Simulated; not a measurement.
**C6H12: one molecule under many settings**

How do the results and run time of C6H12 respond when the settings are drawn wide?

The runs use an electronic-structure code, Gaussian basis; the settings change from run to run.

## Step 1: The relaxed structure

The geometry comes from an earlier relaxation with PBE0-D4 in a triple-zeta def2 set; it is a stationary point, not always the lowest conformer.

18 atoms, charge 0, spin multiplicity 1.

Atoms are counted from 1 here; the program's logs count them from 0.

Bond lengths: C1–C2 1.526 Å, C1–H7 1.093 Å, C1–H8 1.093 Å, C1–H9 1.093 Å, C2–C3 1.493 Å, C2–H10 1.092 Å, C2–H11 1.097 Å, C3–C4 1.334 Å, C3–H12 1.090 Å, C4–C5 1.497 Å, C4–C6 1.496 Å, C5–H13 1.096 Å, C5–H14 1.091 Å, C5–H15 1.096 Å, C6–H16 1.096 Å, C6–H17 1.095 Å, C6–H18 1.089 Å. Angles: C2–C1–H7 111.0°, C2–C1–H8 111.3°, C2–C1–H9 110.8°, H7–C1–H8 107.8°, H7–C1–H9 107.5°, H8–C1–H9 108.2°, C1–C2–C3 112.2°, C1–C2–H10 109.6°, C1–C2–H11 108.8°, C3–C2–H10 111.1°, C3–C2–H11 108.9°, H10–C2–H11 106.1°, C2–C3–C4 128.5°, C2–C3–H12 114.6°, C4–C3–H12 116.9°, C3–C4–C5 120.8°, C3–C4–C6 124.8°, C5–C4–C6 114.4° and more.

Coordinates:

```
C    -2.23107   -1.20997   -0.51104
C    -0.86794   -1.34732    0.16013
C    -0.33813   -0.03479    0.63422
C     0.75732    0.61133    0.23316
C     1.12367    1.93881    0.82134
C     1.71264    0.10966   -0.80343
H    -2.95422   -0.74139    0.16190
H    -2.62956   -2.18438   -0.80382
H    -2.16231   -0.58651   -1.40565
H    -0.16836   -1.82978   -0.52574
H    -0.96425   -2.02216    1.01976
H    -0.94894    0.45353    1.39360
H     2.11310    1.89981    1.29051
H     0.40173    2.26130    1.57295
H     1.17892    2.70963    0.04470
H     2.71281   -0.01627   -0.37447
H     1.81402    0.84016   -1.61328
H     1.41317   -0.84038   -1.24304
```

## Step 2: wB97X/6-31G*

Set apart from the defaults: atoms shaken by 0.08 Å, a point charge of 1.00 e beside it.

in.yaml reads:

```yaml
crystal:
  periodic: [false, false, false]
  atoms:
    - {symbol: C, position_ang: [-2.187580, -1.226689, -0.435793]}
    - {symbol: C, position_ang: [-0.839919, -1.306915, 0.137380]}
    - {symbol: C, position_ang: [-0.169298, 0.016598, 0.641352]}
    - {symbol: C, position_ang: [0.748609, 0.471312, 0.166376]}
    - {symbol: C, position_ang: [1.057056, 1.855223, 0.671728]}
    - {symbol: C, position_ang: [1.602786, 0.106173, -0.772878]}
    - {symbol: H, position_ang: [-2.980821, -0.587154, 0.228968]}
    - {symbol: H, position_ang: [-2.684870, -2.255291, -0.732999]}
    - {symbol: H, position_ang: [-2.174818, -0.645752, -1.477293]}
    - {symbol: H, position_ang: [-0.078545, -1.921405, -0.680127]}
    - {symbol: H, position_ang: [-0.952556, -1.959941, 1.021743]}
    - {symbol: H, position_ang: [-0.915602, 0.492464, 1.534802]}
    - {symbol: H, position_ang: [2.172425, 1.805279, 1.227291]}
    - {symbol: H, position_ang: [0.395899, 2.214317, 1.273406]}
    - {symbol: H, position_ang: [1.219416, 2.703027, -0.058304]}
    - {symbol: H, position_ang: [2.655845, -0.082943, -0.398492]}
    - {symbol: H, position_ang: [1.877789, 0.816986, -1.744223]}
    - {symbol: H, position_ang: [1.480547, -0.847107, -1.438850]}
basis:
  gaussian: {orbitals: "6-31G*", point_charges: [{charge: 1.00, position_ang: [6.332, -0.676, -0.458]}]}
hamiltonian: {xc: {name: wB97X}}
output: {forces: true}
```

Run with:

```
$ dft run in.yaml --threads 2 --pin off --events-out ev --progress --plain --max-ram 22528MiB --backend cpu
```

Log (excerpt; [...] marks lines left out):

```text
Functional definition: wB97X
  name "wB97X"
  cite "Chai & Head-Gordon, J. Chem. Phys. 128, 084106 (2008) doi:10.1063/1.2834918"
  cite "Becke, J. Chem. Phys. 107, 8554 (1997) doi:10.1063/1.475007"
[...]
  # The coefficients of nought are those of the uniform gas.
[...]
      + exact_x_lr(omega)
[...]
      + integral(e_c_pw_opposite_spin*poly(b97_u_opposite, 1, cos1, cos2, cos3, cos4))
1246 factors; integrals over basis functions are off by at most 7.0e-4 eV
336 factors; integrals over basis functions are off by at most 5.0e-6 eV
[...]
mean field -6410.50409326 eV, -235.5816802317 hartree, gradient 2.2e-5 eV, S^2 0.000000; 0 other end points of the search recorded, 0 dependent functions left out
[...]
reference -6410.50406707 eV, -235.5816792691 hartree; 24, 24 occupied and 90, 90 virtual orbitals, 1246 factors
Total energy: -6410.50406707 eV, -235.5816792691 hartree
Atom 0 at    -2.187580    -1.226689    -0.435793 Å, force    -4.229156     1.793958    -2.828364 eV/Å
Atom 1 at    -0.839919    -1.306915     0.137380 Å, force     3.492865    -2.005870     0.052039 eV/Å
Atom 2 at    -0.169298     0.016598     0.641352 Å, force   -21.904507   -10.860042     9.612966 eV/Å
Atom 3 at     0.748609     0.471312     0.166376 Å, force    12.432461    13.666018    -3.465041 eV/Å
Atom 4 at     1.057056     1.855223     0.671728 Å, force     8.397335    -0.292072    -2.536007 eV/Å
Atom 5 at     1.602786     0.106173    -0.772878 Å, force     7.950294    -3.811140   -10.427642 eV/Å
Atom 6 at    -2.980821    -0.587154     0.228968 Å, force     1.944019    -1.718484    -1.374076 eV/Å
Atom 7 at    -2.684870    -2.255291    -0.732999 Å, force     1.122908     1.910978     1.021055 eV/Å
Atom 8 at    -2.174818    -0.645752    -1.477293 Å, force    -0.026970    -1.024544     2.107043 eV/Å
Atom 9 at    -0.078545    -1.921405    -0.680127 Å, force    -2.183990     1.735293     2.468456 eV/Å
Atom 10 at    -0.952556    -1.959941     1.021743 Å, force     0.501303    -0.107108    -0.179385 eV/Å
Atom 11 at    -0.915602     0.492464     1.534802 Å, force     2.423917    -1.036573    -2.562331 eV/Å
Atom 12 at     2.172425     1.805279     1.227291 Å, force    -2.854329     0.298781    -1.055017 eV/Å
Atom 13 at     0.395899     2.214317     1.273406 Å, force    -4.336810     1.997423     4.510449 eV/Å
Atom 14 at     1.219416     2.703027    -0.058304 Å, force    -0.172386    -1.304207    -0.056006 eV/Å
Atom 15 at     2.655845    -0.082943    -0.398492 Å, force    -0.764992     0.381906     0.184003 eV/Å
Atom 16 at     1.877789     0.816986    -1.744223 Å, force    -1.174178    -0.811442     2.825416 eV/Å
Atom 17 at     1.480547    -0.847107    -1.438850 Å, force    -0.578963     1.177382     1.693514 eV/Å
Dipole moment:    -0.252742     0.030674    -0.008600 e Å
```

Wall time 6.5 s (2 threads of AMD EPYC 7R13, shared host); peak memory 0.39 GiB.

Largest force 26.271 eV/Å, dipole 1.22 D.

## Step 3: wB97X-V/aug-pcseg-2

Options: high accuracy, the search for lower states set to light.

in.yaml reads:

```yaml
crystal:
  periodic: [false, false, false]
  atoms:
    - {symbol: C, position_ang: [-2.231066, -1.209970, -0.511041]}
    - {symbol: C, position_ang: [-0.867943, -1.347315, 0.160132]}
    - {symbol: C, position_ang: [-0.338130, -0.034787, 0.634221]}
    - {symbol: C, position_ang: [0.757320, 0.611330, 0.233156]}
    - {symbol: C, position_ang: [1.123667, 1.938809, 0.821341]}
    - {symbol: C, position_ang: [1.712637, 0.109662, -0.803434]}
    - {symbol: H, position_ang: [-2.954224, -0.741387, 0.161903]}
    - {symbol: H, position_ang: [-2.629563, -2.184376, -0.803823]}
    - {symbol: H, position_ang: [-2.162310, -0.586509, -1.405645]}
    - {symbol: H, position_ang: [-0.168365, -1.829783, -0.525739]}
    - {symbol: H, position_ang: [-0.964249, -2.022156, 1.019760]}
    - {symbol: H, position_ang: [-0.948940, 0.453527, 1.393604]}
    - {symbol: H, position_ang: [2.113102, 1.899808, 1.290508]}
    - {symbol: H, position_ang: [0.401729, 2.261299, 1.572948]}
    - {symbol: H, position_ang: [1.178924, 2.709633, 0.044699]}
    - {symbol: H, position_ang: [2.712813, -0.016270, -0.374471]}
    - {symbol: H, position_ang: [1.814024, 0.840160, -1.613279]}
    - {symbol: H, position_ang: [1.413171, -0.840377, -1.243041]}
basis:
  gaussian: {orbitals: aug-pcseg-2}
hamiltonian: {xc: {name: wB97X-V}}
accuracy: high
scf: {lower_state_search: light}
output: {forces: true}
```

Run with:

```
$ dft run in.yaml --threads 2 --pin off --events-out ev --progress --plain --max-ram 22528MiB --backend cuda --devices 0, --max-vram 18GiB
```

Log (excerpt; [...] marks lines left out):

```text
Functional definition: wB97X-V
  name "wB97X-V"
  cite "Mardirossian & Head-Gordon, Phys. Chem. Chem. Phys. 16, 9904 (2014) doi:10.1039/C3CP54374A"
  cite "Becke, J. Chem. Phys. 107, 8554 (1997) doi:10.1063/1.475007"
  cite "Vydrov & Van Voorhis, J. Chem. Phys. 133, 244103 (2010) doi:10.1063/1.3521275"
[...]
      + integral(e_c_pw_opposite_spin*poly(b97_u_opposite, cos0, cos1)) + vv10(b, c)
7981 factors; integrals over basis functions are off by at most 3.1e-9 eV
1094 factors; integrals over basis functions are off by at most 2.4e-9 eV
[...]
mean field -6418.32759507 eV, -235.8691886202 hartree, gradient 3.5e-8 eV, S^2 0.000000; 0 other end points of the search recorded, 1 dependent functions left out
[...]
reference -6418.32759459 eV, -235.8691886026 hartree; 24, 24 occupied and 527, 527 virtual orbitals, 7981 factors
Total energy: -6418.32759459 eV, -235.8691886026 hartree
[...]
Atom 8 at    -2.162310    -0.586509    -1.405645 Å, force     0.002335     0.010239    -0.017174 eV/Å
Atom 9 at    -0.168365    -1.829783    -0.525739 Å, force    -0.011909    -0.009621     0.000380 eV/Å
Atom 10 at    -0.964249    -2.022156     1.019760 Å, force     0.003914     0.005852    -0.000027 eV/Å
Atom 11 at    -0.948940     0.453527     1.393604 Å, force    -0.016399     0.006059     0.018067 eV/Å
Atom 12 at     2.113102     1.899808     1.290508 Å, force    -0.001800    -0.013012     0.004296 eV/Å
Atom 13 at     0.401729     2.261299     1.572948 Å, force    -0.006668     0.009595     0.010046 eV/Å
Atom 14 at     1.178924     2.709633     0.044699 Å, force    -0.010614    -0.004091    -0.007267 eV/Å
Atom 15 at     2.712813    -0.016270    -0.374471 Å, force    -0.004138    -0.002812     0.012417 eV/Å
Atom 16 at     1.814024     0.840160    -1.613279 Å, force    -0.011783     0.004027    -0.002180 eV/Å
Atom 17 at     1.413171    -0.840377    -1.243041 Å, force     0.010359     0.000261    -0.010673 eV/Å
Dipole moment:     0.046159    -0.006364    -0.031989 e Å
```

It took 28 s on 1 × H100 (card shared with other runs) with 2 threads of AMD EPYC 7R13, shared host; peak host memory 2.2 GiB.

Largest force 0.309 eV/Å, dipole 0.27 D.

## Step 4: rPW86-PBE/def2-mTZVPP

Options: atoms shaken by 0.03 Å, density fitting with def2-universal-jkfit, D3(BJ) dispersion, the search for lower states set to full.

in.yaml reads:

```yaml
crystal:
  periodic: [false, false, false]
  atoms:
    - {symbol: C, position_ang: [-2.251825, -1.261096, -0.469293]}
    - {symbol: C, position_ang: [-0.915180, -1.349981, 0.143895]}
    - {symbol: C, position_ang: [-0.382737, -0.034936, 0.617836]}
    - {symbol: C, position_ang: [0.716172, 0.649799, 0.290367]}
    - {symbol: C, position_ang: [1.066822, 1.927053, 0.823443]}
    - {symbol: C, position_ang: [1.745601, 0.136314, -0.881044]}
    - {symbol: H, position_ang: [-2.993026, -0.717862, 0.192912]}
    - {symbol: H, position_ang: [-2.682272, -2.116309, -0.810954]}
    - {symbol: H, position_ang: [-2.147726, -0.574814, -1.420823]}
    - {symbol: H, position_ang: [-0.206206, -1.781952, -0.508107]}
    - {symbol: H, position_ang: [-0.977339, -2.006805, 0.988616]}
    - {symbol: H, position_ang: [-0.971617, 0.468640, 1.337502]}
    - {symbol: H, position_ang: [2.128786, 1.922411, 1.291571]}
    - {symbol: H, position_ang: [0.409835, 2.240788, 1.575180]}
    - {symbol: H, position_ang: [1.154705, 2.708814, 0.033028]}
    - {symbol: H, position_ang: [2.666596, -0.031413, -0.364061]}
    - {symbol: H, position_ang: [1.807145, 0.827339, -1.613516]}
    - {symbol: H, position_ang: [1.429583, -0.860662, -1.240569]}
basis:
  gaussian: {orbitals: def2-mTZVPP, fitting: {mean_field: def2-universal-jkfit}}
hamiltonian: {xc: {name: rPW86-PBE}, dispersion: d3bj}
scf: {lower_state_search: full}
```

Run with:

```
$ dft run in.yaml --threads 2 --pin off --events-out ev --progress --plain --max-ram 22528MiB --backend cpu
```

Log:

```text
Functional definition: rPW86-PBE
  name "rPW86-PBE"
  cite "Murray, Lee & Langreth, J. Chem. Theory Comput. 5, 2754 (2009) doi:10.1021/ct900365q"
  cite "Perdew, Burke & Ernzerhof, Phys. Rev. Lett. 77, 3865 (1996) doi:10.1103/PhysRevLett.77.3865"
  parent pbe
  exchange = rpw86_x
  correlation = pbe_c
666 factors; integrals over basis functions are off by at most 2.7e-1 eV
mean field evaluation 1: about -6410.7731 eV, gradient 9.8e1 eV
mean field evaluation 2: about -6410.7729 eV, gradient 9.8e1 eV
mean field evaluation 4: about -6433.4863 eV, gradient 1.4e1 eV
mean field evaluation 8: about -6433.9687 eV, gradient 2.9e-1 eV
mean field evaluation 16: about -6433.9681 eV, gradient 1.0e-4 eV
mean field -6433.96808407 eV, -236.4439659892 hartree, gradient 1.0e-5 eV, S^2 0.000000; 0 other end points of the search recorded, 0 dependent functions left out
reference -6433.96820098 eV, -236.4439702858 hartree; 24, 24 occupied and 150, 150 virtual orbitals, 666 factors
Total energy: -6434.35177765 eV, -236.4580664684 hartree
```

Wall time 5 s (2 threads of AMD EPYC 7R13, shared host); peak memory 0.32 GiB.

## Step 5: B2GP-PLYP/x2c-TZVPPall

Set apart from the defaults: coordinates scaled by 1.12.

in.yaml reads:

```yaml
crystal:
  periodic: [false, false, false]
  atoms:
    - {symbol: C, position_ang: [-2.498793, -1.355166, -0.572366]}
    - {symbol: C, position_ang: [-0.972096, -1.508993, 0.179347]}
    - {symbol: C, position_ang: [-0.378705, -0.038962, 0.710328]}
    - {symbol: C, position_ang: [0.848198, 0.684690, 0.261135]}
    - {symbol: C, position_ang: [1.258507, 2.171466, 0.919902]}
    - {symbol: C, position_ang: [1.918154, 0.122822, -0.899846]}
    - {symbol: H, position_ang: [-3.308730, -0.830353, 0.181331]}
    - {symbol: H, position_ang: [-2.945111, -2.446501, -0.900281]}
    - {symbol: H, position_ang: [-2.421787, -0.656890, -1.574323]}
    - {symbol: H, position_ang: [-0.188569, -2.049357, -0.588827]}
    - {symbol: H, position_ang: [-1.079959, -2.264814, 1.142131]}
    - {symbol: H, position_ang: [-1.062812, 0.507951, 1.560836]}
    - {symbol: H, position_ang: [2.366674, 2.127785, 1.445369]}
    - {symbol: H, position_ang: [0.449936, 2.532655, 1.761702]}
    - {symbol: H, position_ang: [1.320395, 3.034789, 0.050063]}
    - {symbol: H, position_ang: [3.038350, -0.018223, -0.419408]}
    - {symbol: H, position_ang: [2.031707, 0.940979, -1.806872]}
    - {symbol: H, position_ang: [1.582752, -0.941222, -1.392206]}
basis:
  gaussian: {orbitals: x2c-TZVPPall}
hamiltonian: {xc: {name: B2GP-PLYP}}
output: {forces: true}
```

Run with:

```
$ dft run in.yaml --threads 2 --pin off --events-out ev --progress --plain --max-ram 22528MiB --backend cuda --devices 0, --max-vram 18GiB
```

Log (excerpt; [...] marks lines left out):

```text
Functional definition: B2GP-PLYP
  name "B2GP-PLYP"
  cite "Karton, Tarnopolsky, Lamère, Schatz & Martin, J. Phys. Chem. A 112, 12868 (2008) doi:10.1021/jp801805p"
  cite "Becke, Phys. Rev. A 38, 3098 (1988) doi:10.1103/PhysRevA.38.3098"
  cite "Lee, Yang & Parr, Phys. Rev. B 37, 785 (1988) doi:10.1103/PhysRevB.37.785"
[...]
2083 factors; integrals over basis functions are off by at most 9.2e-4 eV
[...]
mean field -6397.80477339 eV, -235.1149888343 hartree, gradient 8.1e-6 eV, S^2 0.000000; 0 other end points of the search recorded, 0 dependent functions left out; unrestricted orbitals would lower it
6 core orbitals not correlated: weight in the atoms' cores, before any rotation towards them, 1.000 or more for the frozen orbitals, at most 0.000 for the correlated occupied ones
[...]
Atom 8 at    -2.421787    -0.656890    -1.574323 Å, force    -0.102850    -1.872047     2.713350 eV/Å
Atom 9 at    -0.188569    -2.049357    -0.588827 Å, force    -2.104566     1.568120     1.994294 eV/Å
Atom 10 at    -1.079959    -2.264814     1.142131 Å, force     0.225592     2.114331    -2.513720 eV/Å
Atom 11 at    -1.062812     0.507951     1.560836 Å, force     1.923276    -1.467835    -2.340991 eV/Å
Atom 12 at     2.366674     2.127785     1.445369 Å, force    -2.960349    -0.010937    -1.411613 eV/Å
Atom 13 at     0.449936     2.532655     1.761702 Å, force     2.108569    -1.078900    -2.285872 eV/Å
Atom 14 at     1.320395     3.034789     0.050063 Å, force    -0.224124    -2.387049     2.238150 eV/Å
Atom 15 at     3.038350    -0.018223    -0.419408 Å, force    -3.035751     0.390587    -1.166239 eV/Å
Atom 16 at     2.031707     0.940979    -1.806872 Å, force    -0.404435    -2.119958     2.464834 eV/Å
Atom 17 at     1.582752    -0.941222    -1.392206 Å, force     0.781985     2.876060     1.419291 eV/Å
Dipole moment:     0.030898    -0.003401    -0.032871 e Å
```

Wall time 12 s (1 × H100 (card shared with other runs) with 2 threads of AMD EPYC 7R13, shared host); peak host memory 1.8 GiB.

Largest force 3.367 eV/Å, dipole 0.22 D.

## Step 6: wPBEh/def2-TZVPP

This run has atoms shaken by 0.15 Å, high accuracy, the search for lower states set to light.

in.yaml reads:

```yaml
crystal:
  periodic: [false, false, false]
  atoms:
    - {symbol: C, position_ang: [-2.250318, -1.175910, -0.525193]}
    - {symbol: C, position_ang: [-0.955954, -1.419657, -0.131950]}
    - {symbol: C, position_ang: [-0.379879, 0.028391, 0.565034]}
    - {symbol: C, position_ang: [1.004351, 0.834871, 0.204985]}
    - {symbol: C, position_ang: [1.135143, 1.865146, 0.728599]}
    - {symbol: C, position_ang: [1.731493, -0.007389, -0.718136]}
    - {symbol: H, position_ang: [-2.772439, -0.706533, 0.198665]}
    - {symbol: H, position_ang: [-2.571128, -2.004303, -0.651552]}
    - {symbol: H, position_ang: [-2.209733, -0.701878, -1.254184]}
    - {symbol: H, position_ang: [-0.343898, -1.786778, -0.499030]}
    - {symbol: H, position_ang: [-0.818856, -1.728242, 1.074907]}
    - {symbol: H, position_ang: [-0.983618, 0.792606, 1.506757]}
    - {symbol: H, position_ang: [2.340031, 1.938400, 1.136916]}
    - {symbol: H, position_ang: [0.220406, 2.279163, 1.695739]}
    - {symbol: H, position_ang: [1.302515, 2.674831, -0.077670]}
    - {symbol: H, position_ang: [3.100024, -0.050822, -0.588218]}
    - {symbol: H, position_ang: [1.482888, 0.790211, -1.568953]}
    - {symbol: H, position_ang: [1.491618, -0.776066, -1.277214]}
basis:
  gaussian: {orbitals: def2-TZVPP}
hamiltonian: {xc: {name: wPBEh}}
accuracy: high
scf: {lower_state_search: light}
output: {forces: true}
```

Same command.

Log (excerpt; [...] marks lines left out):

```text
Functional definition: wPBEh
  name "wPBEh"
  cite "Heyd, Scuseria & Ernzerhof, J. Chem. Phys. 118, 8207 (2003) doi:10.1063/1.1564060"
  cite "Krukau, Vydrov, Izmaylov & Scuseria, J. Chem. Phys. 125, 224106 (2006) doi:10.1063/1.2404663"
  cite "Heyd & Scuseria, J. Chem. Phys. 120, 7274 (2004) doi:10.1063/1.1668634"
  cite "Ernzerhof & Perdew, J. Chem. Phys. 109, 3313 (1998) doi:10.1063/1.476928"
  cite "Perdew, Burke & Ernzerhof, Phys. Rev. Lett. 77, 3865 (1996) doi:10.1103/PhysRevLett.77.3865"
  parent pbe
[...]
6427 factors; integrals over basis functions are off by at most 2.8e-8 eV
138 factors; integrals over basis functions are off by at most 1.4e-9 eV
[...]
mean field -6397.01281948 eV, -235.0858850649 hartree, gradient 4.2e-8 eV, S^2 0.000000; 0 other end points of the search recorded, 0 dependent functions left out
[...]
Atom 8 at    -2.209733    -0.701878    -1.254184 Å, force    -0.141416     7.797212   -12.101191 eV/Å
Atom 9 at    -0.343898    -1.786778    -0.499030 Å, force    17.555814   -10.776343   -11.733390 eV/Å
Atom 10 at    -0.818856    -1.728242     1.074907 Å, force    -0.961452    -0.701198    -2.986960 eV/Å
Atom 11 at    -0.983618     0.792606     1.506757 Å, force     1.273046    -2.806429    -3.126443 eV/Å
Atom 12 at     2.340031     1.938400     1.136916 Å, force    -2.595031     0.197160    -0.076397 eV/Å
Atom 13 at     0.220406     2.279163     1.695739 Å, force     2.962381    -1.238168    -3.175950 eV/Å
Atom 14 at     1.302515     2.674831    -0.077670 Å, force    -0.577339    -0.059528     1.074108 eV/Å
Atom 15 at     3.100024    -0.050822    -0.588218 Å, force    -4.205475     0.401757    -0.291049 eV/Å
Atom 16 at     1.482888     0.790211    -1.568953 Å, force     1.801766    -1.108466     0.324288 eV/Å
Atom 17 at     1.491618    -0.776066    -1.277214 Å, force    -2.027472    -4.631402    -1.217760 eV/Å
Dipole moment:    -0.030731    -0.065409    -0.201868 e Å
```

Wall time 14 s (1 × H100 (card shared with other runs) with 2 threads of AMD EPYC 7R13, shared host); peak host memory 1.6 GiB.

Largest force 27.734 eV/Å, dipole 1.03 D.

(Continued in part 2 of 2.)
